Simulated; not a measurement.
# BCO (doublet): the correlation ladder at distance C1–B2 = 4.064 Å, cc-pVDZ

How much of the correlation energy of BCO (doublet) does each wave-function method recover here?

The runs use an electronic-structure code, Gaussian basis; cc-pVDZ, core rule «outside noble gas», up to 3 orbitals frozen.

To be run: UHF; CCSD(T) on ROHF; CCSD(T) on UHF; BCCD(T) on ROHF; CISD; CCSDT(Q) on UHF; CASSCF and MRCISD+Q, 3 electrons in 3 orbitals; CASSCF and NEVPT2, 3 electrons in 3 orbitals; CASSCF and NEVPT2, 11 electrons in 11 orbitals.

19 further runs of the same task are left out: 2 for a known fault of the program, 1 for a mislabelled method, 11 that didn't finish, 5 set aside as unsound or not needed.

## (1) The system

The geometry derives from a PBE0/def2-TZVP stationary point (not a proven minimum). One bond is set to the value named and the two fragments are kept rigid.

3 atoms, charge 0, spin multiplicity 2.

Atoms are counted from 1 here; the program's logs count them from 0.

Bond lengths: B2–O3 1.208 Å.

In the tables R marks a restricted open-shell determinant and U an unrestricted one; 'valence' is the active space of 11 electrons in 11 orbitals; 'pair' is the active space of 3 electrons in 3 orbitals; energies count from the table's Hartree-Fock row.

## (2) UHF

Contents of in.yaml:

```yaml
crystal:
  periodic: [false, false, false]
  atoms:
    - {symbol: C, position_ang: [0.000000, 0.000000, 3.111967]}
    - {symbol: B, position_ang: [0.000000, 0.000000, -0.952033]}
    - {symbol: O, position_ang: [0.000000, 0.000000, -2.159933]}
basis:
  gaussian: {orbitals: cc-pVDZ}
magnetization: {spin_polarized: true, initial_magnetization: 1}
hamiltonian: {xc: hf}
output: {orbitals: {seedname: orbitals}}
```

On the command line:

```console
$ dft run in.yaml --threads 1 --pin off --events-out ev --progress --plain --max-ram 2393MiB
```

The program printed:

```text
Functional definition: HF
  name "HF"
  cite "Fock, Z. Phys. 61, 126 (1930) doi:10.1007/BF01340294"
  parent pbe
  exchange = exact_x
  correlation = 0
393 factors; integrals over basis functions are off by at most 8.1e-4 eV
mean field evaluation 1: about -3721.6581 eV, gradient 3.4e1 eV
mean field evaluation 2: about -3721.6606 eV, gradient 3.4e1 eV
mean field evaluation 4: about -3726.2602 eV, gradient 1.3e1 eV
mean field evaluation 8: about -3729.4875 eV, gradient 2.6e0 eV
mean field evaluation 16: about -3733.7712 eV, gradient 2.6e-2 eV
mean field evaluation 32: about -3733.7553 eV, gradient 3.3e-2 eV
mean field evaluation 64: about -3731.0517 eV, gradient 1.4e0 eV
mean field evaluation 96: about -3733.0402 eV, gradient 9.4e-1 eV
mean field evaluation 128: about -3733.7395 eV, gradient 4.2e-3 eV
mean field evaluation 160: about -3733.7571 eV, gradient 1.7e-1 eV
mean field evaluation 192: about -3729.4357 eV, gradient 9.6e-1 eV
mean field evaluation 224: about -3733.0833 eV, gradient 5.8e-1 eV
mean field evaluation 256: about -3728.7034 eV, gradient 1.2e-3 eV
mean field -3733.77049863 eV, -137.2135349840 hartree, gradient 7.5e-6 eV, S^2 1.808454; 11 other end points of the search recorded, 0 dependent functions left out
reference -3733.77049863 eV, -137.2135349840 hartree; 10, 9 occupied and 32, 33 virtual orbitals, 393 factors
Total energy: -3733.77049863 eV, -137.2135349840 hartree
```

It took 1.1 s on 1 thread of Intel Xeon Platinum 8488C, shared host.

From the report: ⟨S²⟩ of the determinant 1.808 (pure doublet: 0.75). The determinant is far from a pure spin state, so its energy mixes those of several spin states (harmless only where they are near-degenerate, as at dissociation).

## (3) CCSD(T) on ROHF

Changes to in.yaml since step 2:

```diff
@@ -8,4 +8,4 @@
   gaussian: {orbitals: cc-pVDZ}
-magnetization: {spin_polarized: true, initial_magnetization: 1}
-hamiltonian: {xc: hf}
-output: {orbitals: {seedname: orbitals}}
+magnetization: {spin_polarized: false, initial_magnetization: 1}
+correlation: {method: ccsd_t, electrons: outside_noble_gas}
+output: {forces: true}
```

Launched as before.

The program printed, shortened:

```text
Functional definition: HF
  name "HF"
  cite "Fock, Z. Phys. 61, 126 (1930) doi:10.1007/BF01340294"
  parent pbe
[...]
393 factors; integrals over basis functions are off by at most 8.1e-4 eV
[...]
mean field -3731.23874433 eV, -137.1204947295 hartree, gradient 1.3e-6 eV, S^2 0.750000; 13 other end points of the search recorded, 0 dependent functions left out
[...]
determinant -3731.23874433 eV, -137.1204947295 hartree, with singles and doubles -3740.66761273 eV, -137.4669992521 hartree
determinant -3731.17516370 eV, -137.1181581845 hartree, with singles and doubles -3740.61659185 eV, -137.4651242696 hartree
determinant -3729.32451653 eV, -137.0501481554 hartree, with singles and doubles -3740.80283377 eV, -137.4719685339 hartree
determinant -3728.60399374 eV, -137.0236694314 hartree, with singles and doubles -3737.32138554 eV, -137.3440276710 hartree
[...]
3 core orbitals not correlated: weight in the atoms' cores, before any rotation towards them, 1.000 or more for the frozen orbitals, at most 0.000 for the correlated occupied ones
reference -3729.32451653 eV, -137.0501481554 hartree; 7, 6 occupied and 32, 33 virtual orbitals, 393 factors
second order -10.43541962 eV of doubles, -0.08290289 eV of singles
cycle   1  -13.09801404 eV  change    4.9e-6 eV  update   1.6e-6
[...]
cycle  10  -13.09800643 eV  change    2.7e-7 eV  update   8.7e-8
perturbative correction -0.41681264 eV, -0.0153175821 hartree
WARN: these amplitudes may be one of several solutions (largest doubles amplitude 0.13, level shift 7.07 eV)
[...]
Total energy: -3742.83933560 eV, -137.5468085956 hartree
Atom 0 at     0.000000     0.000000     3.111967 Å, force     0.000000     0.000000     0.038781 eV/Å
Atom 1 at     0.000000     0.000000    -0.952033 Å, force     0.000000    -0.000000     1.337368 eV/Å
Atom 2 at     0.000000     0.000000    -2.159933 Å, force    -0.000000    -0.000000    -1.376149 eV/Å
Dipole moment:     0.000000     0.000000     0.432711 e Å
```

Wall time 13 s (1 thread of Intel Xeon Platinum 8488C, shared host).

From the report: correlation -13.5148 eV; T1 0.286; largest double amplitude 0.13. The report flags that the cluster equations may have other roots.

## (4) CCSD(T) on UHF

Changes to in.yaml since step 3:

```diff
@@ -8,3 +8,3 @@
   gaussian: {orbitals: cc-pVDZ}
-magnetization: {spin_polarized: false, initial_magnetization: 1}
+magnetization: {spin_polarized: true, initial_magnetization: 1}
 correlation: {method: ccsd_t, electrons: outside_noble_gas}
```

Same command.

The program printed, shortened:

```text
Functional definition: HF
  name "HF"
  cite "Fock, Z. Phys. 61, 126 (1930) doi:10.1007/BF01340294"
  parent pbe
[...]
393 factors; integrals over basis functions are off by at most 8.1e-4 eV
[...]
mean field -3733.77049863 eV, -137.2135349840 hartree, gradient 1.7e-6 eV, S^2 1.808454; 28 other end points of the search recorded, 0 dependent functions left out
determinant -3733.77049863 eV, -137.2135349840 hartree, with singles and doubles -3742.43140413 eV, -137.5318173908 hartree
determinant -3733.73950754 eV, -137.2123960827 hartree, with singles and doubles -3742.40406679 eV, -137.5308127618 hartree
determinant -3733.12058109 eV, -137.1896509549 hartree, with singles and doubles -3741.83219837 eV, -137.5097969853 hartree
determinant -3733.10149116 eV, -137.1889494131 hartree, with singles and doubles -3741.80988380 eV, -137.5089769399 hartree
[...]
3 core orbitals not correlated: weight in the atoms' cores, before any rotation towards them, 1.000 or more for the frozen orbitals, at most 0.000 for the correlated occupied ones
reference -3733.77049863 eV, -137.2135349840 hartree; 7, 6 occupied and 32, 33 virtual orbitals, 393 factors
second order -7.95638110 eV of doubles, -0.00000000 eV of singles
cycle   1  -8.66463851 eV  change    1.3e-6 eV  update   2.2e-6
[...]
cycle  20  -8.66464094 eV  change    1.3e-9 eV  update   1.1e-8
perturbative correction -0.27204653 eV, -0.0099975255 hartree
[...]
the multipliers restart with 30 DIIS vectors
Total energy: -3742.70718610 eV, -137.5419521910 hartree
Atom 0 at     0.000000     0.000000     3.111967 Å, force     0.000000     0.000000    -0.042346 eV/Å
Atom 1 at     0.000000     0.000000    -0.952033 Å, force     0.000000     0.000000     1.051130 eV/Å
Atom 2 at     0.000000     0.000000    -2.159933 Å, force    -0.000000     0.000000    -1.008784 eV/Å
Dipole moment:    -0.000000    -0.000000     0.428353 e Å
```

It took 29 s on 1 thread of Intel Xeon Platinum 8488C, shared host.

From the report: ⟨S²⟩ of the determinant 1.808 (pure doublet: 0.75); correlation -8.9367 eV; T1 0.027; largest double amplitude 0.12. The determinant is far from a pure spin state, so its energy mixes those of several spin states (harmless only where they are near-degenerate, as at dissociation).

## (5) BCCD(T) on ROHF

Changes to in.yaml since step 4:

```diff
@@ -8,4 +8,3 @@
   gaussian: {orbitals: cc-pVDZ}
-magnetization: {spin_polarized: true, initial_magnetization: 1}
-correlation: {method: ccsd_t, electrons: outside_noble_gas}
-output: {forces: true}
+magnetization: {spin_polarized: false, initial_magnetization: 1}
+correlation: {method: bccd_t, electrons: outside_noble_gas}
```

Same command.

The program printed, shortened:

```text
Functional definition: HF
  name "HF"
  cite "Fock, Z. Phys. 61, 126 (1930) doi:10.1007/BF01340294"
  parent pbe
[...]
393 factors; integrals over basis functions are off by at most 8.1e-4 eV
[...]
mean field -3731.23874433 eV, -137.1204947295 hartree, gradient 1.3e-6 eV, S^2 0.750000; 13 other end points of the search recorded, 0 dependent functions left out
[...]
determinant -3731.23874433 eV, -137.1204947295 hartree, with singles and doubles -3740.66761273 eV, -137.4669992521 hartree
determinant -3731.17516370 eV, -137.1181581845 hartree, with singles and doubles -3740.61659185 eV, -137.4651242696 hartree
determinant -3729.32451653 eV, -137.0501481554 hartree, with singles and doubles -3740.80283377 eV, -137.4719685339 hartree
determinant -3728.60399374 eV, -137.0236694314 hartree, with singles and doubles -3737.32138554 eV, -137.3440276710 hartree
[...]
determinant -3728.25409877 eV, -137.0108110283 hartree, with singles and doubles -3740.86755708 eV, -137.4743470715 hartree
determinant -3728.25409877 eV, -137.0108110283 hartree, with singles and doubles -3742.40968191 eV, -137.5310191139 hartree
unrestricted determinant -3733.77049863 eV, -137.2135349840 hartree, S^2 1.8085
3 core orbitals not correlated: weight in the atoms' cores, before any rotation towards them, 1.000 or more for the frozen orbitals, at most 0.000 for the correlated occupied ones
reference -3729.32451653 eV, -137.0501481554 hartree; 7, 6 occupied and 32, 33 virtual orbitals, 393 factors
second order -10.43541962 eV of doubles, -0.08290289 eV of singles
cycle   1  -13.54998467 eV  change   -4.5e-1 eV  update   1.4e-1
[...]
cycle  28  -13.06511221 eV  change    2.4e-6 eV  update   2.9e-6
perturbative correction -0.32153998 eV, -0.0118163763 hartree
WARN: these amplitudes may be one of several solutions (largest doubles amplitude 0.12, level shift 7.07 eV)
Total energy: -3742.71116872 eV, -137.5420985498 hartree
```

Wall time 11 s (1 thread of Intel Xeon Platinum 8488C, shared host).

From the report: correlation -13.3867 eV; largest double amplitude 0.12. The report flags that the cluster equations may have other roots.

## (6) CISD

Changes to in.yaml since step 5:

```diff
@@ -9,2 +9,2 @@
 magnetization: {spin_polarized: false, initial_magnetization: 1}
-correlation: {method: bccd_t, electrons: outside_noble_gas}
+correlation: {active_space: {ras: {orbitals: [6, 1, 32], electrons: 13, max_holes: 2, max_particles: 2}, fixed_orbitals: true}}
```

Same command.

The program printed, shortened:

```text
Functional definition: HF
  name "HF"
  cite "Fock, Z. Phys. 61, 126 (1930) doi:10.1007/BF01340294"
  parent pbe
[...]
393 factors; integrals over basis functions are off by at most 8.1e-4 eV
[...]
mean field -3731.23874433 eV, -137.1204947295 hartree, gradient 1.3e-6 eV, S^2 0.750000; 13 other end points of the search recorded, 0 dependent functions left out
reference -3731.23874433 eV, -137.1204947295 hartree; 10, 9 occupied and 32, 33 virtual orbitals, 393 factors
state -3739.63697700 eV, -137.4291240877 hartree
Total energy: -3739.63697700 eV, -137.4291240877 hartree
```

Run time: 3.3 s. Hardware: 1 thread of Intel Xeon Platinum 8488C, shared host.

From the report: 25,999 determinants.

(Part 1 of 2 ends here.)
